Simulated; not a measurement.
# AlH₃O+ (doublet): the correlation ladder, cc-pVDZ

How much of the correlation energy of AlH₃O+ (doublet) does each wave-function method recover here?

Computed with an electronic-structure code, Gaussian basis. Level: cc-pVDZ, core rule «outside noble gas», up to 6 orbitals frozen.

To be run: UHF; CCSD(T) on ROHF; CCSD(T) on UHF; BCCD(T) on ROHF; CISD; CCSDT(Q) on ROHF; CCSDT(Q) on UHF.

30 further runs of the same task are left out: 11 for a known fault of the program, 7 that didn't finish, 12 set aside as unsound or not needed.

### Step 1. What is computed

The geometry is a PBE0/def2-TZVP stationary point (not a proven minimum) of the parent state, kept for this charge and spin.

5 atoms, charge 1, spin multiplicity 2.

Atoms are counted from 1 here; the program's logs count them from 0.

Bond lengths: Al1–O2 1.705 Å, Al1–H3 1.840 Å, Al1–H4 1.840 Å, O2–H5 0.954 Å. Angles: O2–Al1–H3 78.2°, O2–Al1–H4 78.2°, H3–Al1–H4 156.4°, Al1–O2–H5 180.0°.

In the tables R marks a restricted open-shell determinant and U an unrestricted one; energies count from the table's Hartree-Fock row.

### Step 2. UHF

in.yaml reads:

```yaml
crystal:
  periodic: [false, false, false]
  atoms:
    - {symbol: Al, position_ang: [0.000000, 0.000000, 0.667829]}
    - {symbol: O, position_ang: [0.000000, 0.000000, -1.037569]}
    - {symbol: H, position_ang: [0.000000, 1.801583, 0.292106]}
    - {symbol: H, position_ang: [0.000000, -1.801583, 0.292106]}
    - {symbol: H, position_ang: [0.000000, 0.000000, -1.991619]}
basis:
  gaussian: {orbitals: cc-pVDZ}
total_charge: 1
magnetization: {spin_polarized: true, initial_magnetization: 1}
hamiltonian: {xc: hf}
output: {orbitals: {seedname: orbitals}}
```

Run with:

```console
$ dft run in.yaml --threads 1 --pin off --events-out ev --progress --plain --max-ram 2393MiB
```

The log of the run:

```text
Functional definition: HF
  name "HF"
  cite "Fock, Z. Phys. 61, 126 (1930) doi:10.1007/BF01340294"
  parent pbe
  exchange = exact_x
  correlation = 0
437 factors; integrals over basis functions are off by at most 1.4e-3 eV
mean field evaluation 1: about -8646.0258 eV, gradient 5.0e1 eV
mean field evaluation 2: about -8646.0790 eV, gradient 5.0e1 eV
mean field evaluation 4: about -8656.6078 eV, gradient 3.7e0 eV
mean field evaluation 8: about -8657.1218 eV, gradient 5.2e-1 eV
mean field evaluation 16: about -8657.1635 eV, gradient 2.0e-1 eV
mean field evaluation 32: about -8654.2418 eV, gradient 1.6e1 eV
mean field evaluation 64: about -8656.6154 eV, gradient 3.2e0 eV
mean field evaluation 96: about -8655.8558 eV, gradient 9.4e-1 eV
mean field evaluation 128: about -8647.1881 eV, gradient 2.6e1 eV
mean field evaluation 160: about -8651.4096 eV, gradient 2.4e0 eV
mean field evaluation 192: about -8651.1322 eV, gradient 8.8e0 eV
mean field evaluation 224: about -8657.0709 eV, gradient 5.7e-1 eV
mean field evaluation 256: about -8654.2190 eV, gradient 2.2e0 eV
mean field -8657.16654443 eV, -318.1450024695 hartree, gradient 5.3e-6 eV, S^2 0.898064; 3 other end points of the search recorded, 0 dependent functions left out
reference -8657.16654443 eV, -318.1450024695 hartree; 12, 11 occupied and 35, 36 virtual orbitals, 437 factors
Total energy: -8657.16654443 eV, -318.1450024695 hartree
```

Wall time 1.2 s (1 thread of Arm Neoverse V1, shared host).

From the report: ⟨S²⟩ of the determinant 0.898 (pure doublet: 0.75).

### Step 3. CCSD(T) on ROHF

in.yaml: that of step 2 with these lines changed.

```diff
@@ -11,4 +11,3 @@
 total_charge: 1
-magnetization: {spin_polarized: true, initial_magnetization: 1}
-hamiltonian: {xc: hf}
-output: {orbitals: {seedname: orbitals}}
+magnetization: {spin_polarized: false, initial_magnetization: 1}
+correlation: {method: ccsd_t, electrons: outside_noble_gas}
```

Same command.

The log of the run, shortened:

```text
Functional definition: HF
  name "HF"
  cite "Fock, Z. Phys. 61, 126 (1930) doi:10.1007/BF01340294"
  parent pbe
[...]
437 factors; integrals over basis functions are off by at most 1.4e-3 eV
[...]
mean field -8656.91216394 eV, -318.1356541590 hartree, gradient 2.1e-6 eV, S^2 0.750000; 9 other end points of the search recorded, 0 dependent functions left out
[...]
determinant -8656.91216394 eV, -318.1356541590 hartree, with singles and doubles -8664.34071369 eV, -318.4086483271 hartree
determinant -8655.69792574 eV, -318.0910317283 hartree, with singles and doubles -8662.44443413 eV, -318.3389613384 hartree
determinant -8653.49335957 eV, -318.0100154158 hartree, with singles and doubles -8661.99960859 eV, -318.3226143016 hartree
6 core orbitals not correlated: weight in the atoms' cores, before any rotation towards them, 1.000 or more for the frozen orbitals, at most 0.000 for the correlated occupied ones
reference -8656.91216394 eV, -318.1356541590 hartree; 6, 5 occupied and 35, 36 virtual orbitals, 437 factors
second order -6.12985554 eV of doubles, -0.11649273 eV of singles
cycle   1  -7.42777873 eV  change    7.7e-4 eV  update   3.4e-3
[...]
cycle   9  -7.43655858 eV  change    9.7e-6 eV  update   4.8e-6
perturbative correction -0.21913615 eV, -0.0080531051 hartree
Total energy: -8664.56785867 eV, -318.4169957511 hartree
```

It took 4.2 s on 1 thread of Arm Neoverse V1, shared host.

From the report: correlation -7.6557 eV; T1 0.075; largest double amplitude 0.11.

### Step 4. CCSD(T) on UHF

in.yaml: that of step 3 with these lines changed.

```diff
@@ -11,3 +11,3 @@
 total_charge: 1
-magnetization: {spin_polarized: false, initial_magnetization: 1}
+magnetization: {spin_polarized: true, initial_magnetization: 1}
 correlation: {method: ccsd_t, electrons: outside_noble_gas}
```

Same command.

The log of the run, shortened:

```text
Functional definition: HF
  name "HF"
  cite "Fock, Z. Phys. 61, 126 (1930) doi:10.1007/BF01340294"
  parent pbe
[...]
437 factors; integrals over basis functions are off by at most 1.4e-3 eV
[...]
mean field -8657.16654443 eV, -318.1450024695 hartree, gradient 5.3e-6 eV, S^2 0.898064; 14 other end points of the search recorded, 0 dependent functions left out
determinant -8657.16654443 eV, -318.1450024695 hartree, with singles and doubles -8664.39016178 eV, -318.4104655108 hartree
determinant -8655.80221149 eV, -318.0948641587 hartree, with singles and doubles -8662.44601985 eV, -318.3390196125 hartree
determinant -8654.01233054 eV, -318.0290872470 hartree, with singles and doubles -8660.94673443 eV, -318.2839218897 hartree
determinant -8653.36415461 eV, -318.0052672209 hartree, with singles and doubles -8659.45226876 eV, -318.2290012894 hartree
6 core orbitals not correlated: weight in the atoms' cores, before any rotation towards them, 1.000 or more for the frozen orbitals, at most 0.000 for the correlated occupied ones
reference -8657.16654443 eV, -318.1450024695 hartree; 6, 5 occupied and 35, 36 virtual orbitals, 437 factors
second order -6.17062702 eV of doubles, -0.00000000 eV of singles
cycle   1  -7.22231834 eV  change    1.3e-3 eV  update   3.9e-3
[...]
cycle   9  -7.23007715 eV  change    1.9e-6 eV  update   4.6e-6
perturbative correction -0.19439427 eV, -0.0071438578 hartree
Total energy: -8664.59101585 eV, -318.4178467617 hartree
```

It took 5.5 s on 1 thread of Arm Neoverse V1, shared host.

From the report: ⟨S²⟩ of the determinant 0.898 (pure doublet: 0.75); correlation -7.4245 eV; T1 0.056; largest double amplitude 0.11.

### Step 5. BCCD(T) on ROHF

in.yaml: that of step 4 with these lines changed.

```diff
@@ -11,3 +11,3 @@
 total_charge: 1
-magnetization: {spin_polarized: true, initial_magnetization: 1}
-correlation: {method: ccsd_t, electrons: outside_noble_gas}
+magnetization: {spin_polarized: false, initial_magnetization: 1}
+correlation: {method: bccd_t, electrons: outside_noble_gas}
```

Same command.

The log of the run, shortened:

```text
Functional definition: HF
  name "HF"
  cite "Fock, Z. Phys. 61, 126 (1930) doi:10.1007/BF01340294"
  parent pbe
[...]
437 factors; integrals over basis functions are off by at most 1.4e-3 eV
[...]
mean field -8656.91216394 eV, -318.1356541590 hartree, gradient 2.1e-6 eV, S^2 0.750000; 9 other end points of the search recorded, 0 dependent functions left out
[...]
determinant -8656.91216394 eV, -318.1356541590 hartree, with singles and doubles -8664.34071369 eV, -318.4086483271 hartree
determinant -8655.69792574 eV, -318.0910317283 hartree, with singles and doubles -8662.44443413 eV, -318.3389613384 hartree
determinant -8653.49335957 eV, -318.0100154158 hartree, with singles and doubles -8661.99960859 eV, -318.3226143016 hartree
6 core orbitals not correlated: weight in the atoms' cores, before any rotation towards them, 1.000 or more for the frozen orbitals, at most 0.000 for the correlated occupied ones
reference -8656.91216394 eV, -318.1356541590 hartree; 6, 5 occupied and 35, 36 virtual orbitals, 437 factors
second order -6.12985554 eV of doubles, -0.11649273 eV of singles
cycle   1  -7.42630018 eV  change    2.2e-3 eV  update   5.0e-2
[...]
cycle  13  -7.44599270 eV  change    6.3e-8 eV  update   7.2e-6
perturbative correction -0.24180264 eV, -0.0088860831 hartree
Total energy: -8664.59995929 eV, -318.4181754270 hartree
```

It took 4.6 s on 1 thread of Arm Neoverse V1, shared host.

From the report: correlation -7.6878 eV; largest double amplitude 0.12.

### Step 6. CISD

in.yaml: that of step 5 with these lines changed.

```diff
@@ -12,2 +12,2 @@
 magnetization: {spin_polarized: false, initial_magnetization: 1}
-correlation: {method: bccd_t, electrons: outside_noble_gas}
+correlation: {active_space: {ras: {orbitals: [5, 1, 35], electrons: 11, max_holes: 2, max_particles: 2}, fixed_orbitals: true}}
```

Same command.

The log of the run:

```text
Functional definition: HF
  name "HF"
  cite "Fock, Z. Phys. 61, 126 (1930) doi:10.1007/BF01340294"
  parent pbe
  exchange = exact_x
  correlation = 0
437 factors; integrals over basis functions are off by at most 1.4e-3 eV
mean field evaluation 1: about -8645.9000 eV, gradient 7.0e1 eV
mean field evaluation 2: about -8645.9526 eV, gradient 7.0e1 eV
mean field evaluation 4: about -8655.8815 eV, gradient 9.8e0 eV
mean field evaluation 8: about -8656.8549 eV, gradient 2.8e0 eV
mean field evaluation 16: about -8656.9119 eV, gradient 1.1e-1 eV
mean field evaluation 32: about -8653.4934 eV, gradient 1.6e-5 eV
mean field evaluation 64: about -8656.9107 eV, gradient 5.4e-1 eV
mean field evaluation 96: about -8656.3203 eV, gradient 1.6e0 eV
mean field -8656.91216394 eV, -318.1356541590 hartree, gradient 2.1e-6 eV, S^2 0.750000; 9 other end points of the search recorded, 0 dependent functions left out
reference -8656.91216394 eV, -318.1356541590 hartree; 12, 11 occupied and 35, 36 virtual orbitals, 437 factors
state -8663.57170019 eV, -318.3803876021 hartree
Total energy: -8663.57170019 eV, -318.3803876021 hartree
```

It took 3.8 s on 1 thread of Arm Neoverse V1, shared host.

From the report: 21,734 determinants.

### Step 7. CCSDT(Q) on ROHF

in.yaml: that of step 6 with these lines changed.

```diff
@@ -12,2 +12,2 @@
 magnetization: {spin_polarized: false, initial_magnetization: 1}
-correlation: {active_space: {ras: {orbitals: [5, 1, 35], electrons: 11, max_holes: 2, max_particles: 2}, fixed_orbitals: true}}
+correlation: {method: ccsdt_q, electrons: outside_noble_gas}
```

Same command.

The log of the run, shortened:

```text
Functional definition: HF
  name "HF"
  cite "Fock, Z. Phys. 61, 126 (1930) doi:10.1007/BF01340294"
  parent pbe
[...]
868 factors; integrals over basis functions are off by at most 2.4e-7 eV
[...]
mean field -8656.91234712 eV, -318.1356608906 hartree, gradient 2.1e-6 eV, S^2 0.750000; 9 other end points of the search recorded, 0 dependent functions left out
[...]
determinant -8656.91234712 eV, -318.1356608906 hartree, with singles and doubles -8664.34091397 eV, -318.4086556870 hartree
determinant -8655.69809581 eV, -318.0910379780 hartree, with singles and doubles -8662.44462048 eV, -318.3389681866 hartree
determinant -8653.49355740 eV, -318.0100226860 hartree, with singles and doubles -8661.99982850 eV, -318.3226223831 hartree
6 core orbitals not correlated: weight in the atoms' cores, before any rotation towards them, 1.000 or more for the frozen orbitals, at most 0.000 for the correlated occupied ones
reference -8656.91234712 eV, -318.1356608906 hartree; 6, 5 occupied and 35, 36 virtual orbitals, 868 factors
second order -6.12993232 eV of doubles, -0.11649383 eV of singles
cycle   1  -6.77666658 eV  change   -5.3e-1 eV  update   1.1e-1
[...]
cycle  21  -7.72026859 eV  change    7.2e-7 eV  update   9.6e-7
perturbative correction -0.03230411 eV, -0.0011871542 hartree
Total energy: -8664.66491982 eV, -318.4205626825 hartree
```

It took 47 s on 1 thread of Arm Neoverse V1, shared host; peak memory 0.62 GiB.

From the report: correlation -7.7526 eV; T1 0.083; largest double amplitude 0.16.

### Step 8. CCSDT(Q) on UHF

in.yaml: that of step 7 with these lines changed.

```diff
@@ -11,3 +11,3 @@
 total_charge: 1
-magnetization: {spin_polarized: false, initial_magnetization: 1}
+magnetization: {spin_polarized: true, initial_magnetization: 1}
 correlation: {method: ccsdt_q, electrons: outside_noble_gas}
```

The command is unchanged.

The log of the run, shortened:

```text
Functional definition: HF
  name "HF"
  cite "Fock, Z. Phys. 61, 126 (1930) doi:10.1007/BF01340294"
  parent pbe
[...]
868 factors; integrals over basis functions are off by at most 2.4e-7 eV
[...]
mean field -8657.16674089 eV, -318.1450096894 hartree, gradient 5.4e-6 eV, S^2 0.898085; 14 other end points of the search recorded, 0 dependent functions left out
determinant -8657.16674089 eV, -318.1450096894 hartree, with singles and doubles -8664.39036596 eV, -318.4104730141 hartree
determinant -8655.80238117 eV, -318.0948703945 hartree, with singles and doubles -8662.44620520 eV, -318.3390264241 hartree
determinant -8654.01251820 eV, -318.0290941434 hartree, with singles and doubles -8660.94693114 eV, -318.2839291186 hartree
determinant -8653.36434442 eV, -318.0052741964 hartree, with singles and doubles -8659.45246813 eV, -318.2290086161 hartree
6 core orbitals not correlated: weight in the atoms' cores, before any rotation towards them, 1.000 or more for the frozen orbitals, at most 0.000 for the correlated occupied ones
reference -8657.16674089 eV, -318.1450096894 hartree; 6, 5 occupied and 35, 36 virtual orbitals, 868 factors
second order -6.17069870 eV of doubles, -0.00000000 eV of singles
cycle   1  -6.62021431 eV  change   -4.5e-1 eV  update   1.1e-1
[...]
cycle  23  -7.47197399 eV  change   -5.5e-7 eV  update   8.2e-7
perturbative correction -0.02847399 eV, -0.0010464000 hartree
Total energy: -8664.66718888 eV, -318.4206460689 hartree
```

Wall time 44 s (1 thread of Arm Neoverse V1, shared host); peak memory 0.49 GiB.

From the report: ⟨S²⟩ of the determinant 0.898 (pure doublet: 0.75); correlation -7.5004 eV; T1 0.059; largest double amplitude 0.15.

### Step 9. The ladder

The yardstick is UCCSDT(Q), where the cluster series has nearly closed. Rows without a time come out of other runs: HF, MP2 and CCSD of CCSD(T), CCSDT of CCSDT(Q).

Differences are taken before rounding.

```csv
method,energy from the lowest RHF (kJ/mol),from UCCSDT(Q) (kJ/mol),time
RHF,0.0,+748.2,
UHF,-24.5,+723.7,
RMP2,-602.7,+145.6,
UMP2,-619.9,+128.3,
CISD,-642.5,+105.7,3.8 s
RCCSD,-717.5,+30.7,
UCCSD,-722.1,+26.1,
RCCSD(T),-738.7,+9.6,4.2 s
UCCSD(T),-740.9,+7.3,5.5 s
BCCD(T),-741.8,+6.5,4.6 s
RCCSDT,-744.9,+3.3,
UCCSDT,-745.5,+2.7,
RCCSDT(Q),-748.0,+0.2,47 s
UCCSDT(Q),-748.2,0,44 s
```

Among the levels timed on like hardware and quicker than the yardstick, those that no quicker one beats, quickest first: CISD (3.8 s, +105.7 kJ/mol); RCCSD(T) (4.2 s, +9.6 kJ/mol); BCCD(T) (4.6 s, +6.5 kJ/mol).

### Step 10. Outcome

| quantity | value |
| --- | --- |
| UCCSDT(Q) below the RHF energy | -7.7550 eV |
| RMP2 from UCCSDT(Q) | +145.6 kJ/mol |
| UMP2 from UCCSDT(Q) | +128.3 kJ/mol |
| RCCSD from UCCSDT(Q) | +30.7 kJ/mol |
| RCCSD(T) from UCCSDT(Q) | +9.6 kJ/mol |
| UCCSD(T) from UCCSDT(Q) | +7.3 kJ/mol |
| RCCSDT(Q) from UCCSDT(Q) | +0.2 kJ/mol |
| levels within 1 kcal/mol (43 meV) | RCCSDT, UCCSDT, RCCSDT(Q) |
| T1 diagnostic | 0.075 |

In words: RCCSD(T) misses by +9.6 kJ/mol, 1.3 % of the correlation energy. CCSD(T) misses by +9.6 kJ/mol on the restricted determinant and by +7.3 kJ/mol on the unrestricted one; the two need not hold the same state or core. These misses are within one basis, not against nature; the frozen cores of restricted and unrestricted runs differ, which can shift their rows.

For cost: BCCD(T) gets within 6.5 kJ/mol in 4.6 s, where UCCSDT(Q) took 44 s; the quickest level in the cost chart, CISD, takes 3.8 s and misses by 105.7 kJ/mol.
